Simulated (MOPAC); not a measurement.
Input file for MOPAC: PM6 on BF, a point of a bond scan (R = 1.518 Å).

```
PM6 1SCF PRECISE CHARGE=0 THREADS=1
BF

B     -0.00000000 1    -0.00000000 1    -0.81318356 1
F      0.00000000 1     0.00000000 1     0.70475908 1
```

Program output:

```
*******************************************************************************
 **                                                                           **
 **                              MOPAC v23.2.5                                **
 **                                                                           **
 *******************************************************************************
 ** MOPAC's Digital Object Identifier: https://doi.org/10.5281/zenodo.6511958 **
 **                                                                           **
 ** Please cite the open-source release paper for use of this MOPAC version:  **
 ** J. E. Moussa and J. J. P. Stewart (2026)                                  **
 ** MOPAC: An open-source semiempirical molecular orbital program             **
 ** J. Open Source Softw., 11(119), 8025, https://doi.org/10.21105/joss.08025 **
 *******************************************************************************

                              PM6 CALCULATION RESULTS

 *******************************************************************************
 *  PM6        - The PM6 Hamiltonian to be used
 *
 *
 *
 *                 CHARGE ON SYSTEM = 0
 *
 *
 *
 *  PRECISE    - TIGHTER CRITERIA TO BE USED
 *  1SCF       - DO 1 SCF AND THEN STOP
 *  THREADS=1  - MULTI-THREADING NOT USED
 *  T=         - A TIME OF 172800.0 SECONDS REQUESTED
 *  DUMP=N     - RESTART FILE WRITTEN EVERY 7200.0 SECONDS REQUESTED
 *******************************************************************************
PM6 1SCF PRECISE CHARGE=0 THREADS=1
 BF

   ATOM   CHEMICAL          X               Y               Z
  NUMBER   SYMBOL      (ANGSTROMS)     (ANGSTROMS)     (ANGSTROMS)

     1       B         -0.00000000  *  -0.00000000  *  -0.81318356  *
     2       F          0.00000000  *   0.00000000  *   0.70475908  *



          CARTESIAN COORDINATES

    NO.       ATOM           X           Y           Z

     1         B         -0.0000     -0.0000     -0.8132
     2         F          0.0000      0.0000      0.7048

 General Reference for PM6:
 "Optimization of Parameters for Semiempirical Methods V: Modification of NDDO Approximations
 and Application to 70 Elements", J. J. P. Stewart, J. Mol. Mod., 13, 1173-1213 (2007)
 URL: https://link.springer.com/article/10.1007/s00894-007-0233-4

           Empirical Formula: B F  =     2 atoms



      MOLECULAR POINT GROUP   :   C*v


      RHF CALCULATION, NO. OF DOUBLY OCCUPIED LEVELS = 5


 -------------------------------------------------------------------------------
 PM6 1SCF PRECISE CHARGE=0 THREADS=1
 BF



     1SCF WAS SPECIFIED, SO BFGS WAS NOT USED
     SCF FIELD WAS ACHIEVED


                              PM6 CALCULATION
                                                       MOPAC v23.2.5 Linux




          FINAL HEAT OF FORMATION =        -16.43979 KCAL/MOL =     -68.78408 KJ/MOL


          COSMO AREA              =         63.29 SQUARE ANGSTROMS
          COSMO VOLUME            =         45.63 CUBIC ANGSTROMS

          IONIZATION POTENTIAL    =          9.864116 EV
          HOMO LUMO ENERGIES (EV) =         -9.864  0.468
          NO. OF FILLED LEVELS    =          5
          MOLECULAR WEIGHT        =         29.8084         POINT GROUP:  C*v

          MOLECULAR DIMENSIONS (Angstroms)

            Atom       Atom       Distance
            F     2    B     1     1.51794
            F     2    B     1     0.00000
            B     1    F     2     0.00000


          SCF CALCULATIONS        =          1





   ATOM   CHEMICAL          X               Y               Z
  NUMBER   SYMBOL      (ANGSTROMS)     (ANGSTROMS)     (ANGSTROMS)

     1       B         -0.00000000  *  -0.00000000  *  -0.81318356  *
     2       F          0.00000000  *   0.00000000  *   0.70475908  *

                             CARTESIAN COORDINATES

   1    B       -0.000000000    -0.000000000    -0.813183560
   2    F        0.000000000     0.000000000     0.704759080


           Empirical Formula: B F  =     2 atoms



      MOLECULAR POINT GROUP   :   C*v


                  EIGENVALUES
 -38.22892 -15.71924 -14.39311 -14.39311  -9.86412   0.46775   0.46775   3.09219


              NET ATOMIC CHARGES AND DIPOLE CONTRIBUTIONS

  ATOM NO.   TYPE          CHARGE      No. of ELECS.   s-Pop       p-Pop
    1          B           0.475140        2.5249     1.93050     0.59436
    2          F          -0.475140        7.4751     1.97146     5.50367
 DIPOLE           X         Y         Z       TOTAL
 POINT-CHG.     0.000     0.000    -3.464     3.464
 HYBRID         0.000    -0.000     1.401     1.401
 SUM            0.000    -0.000    -2.063     2.063


          ATOMIC ORBITAL ELECTRON POPULATIONS

     Atom    s        px        py        pz
    1  B   1.93050   0.05859   0.05859   0.47719
    2  F   1.97146   1.94141   1.94141   1.62085

 **********************
 *                    *
 * JOB ENDED NORMALLY *
 *                    *
 **********************




 == MOPAC DONE ==
```

The run finished.

Cost: about 0.03 core-seconds (a rough figure).
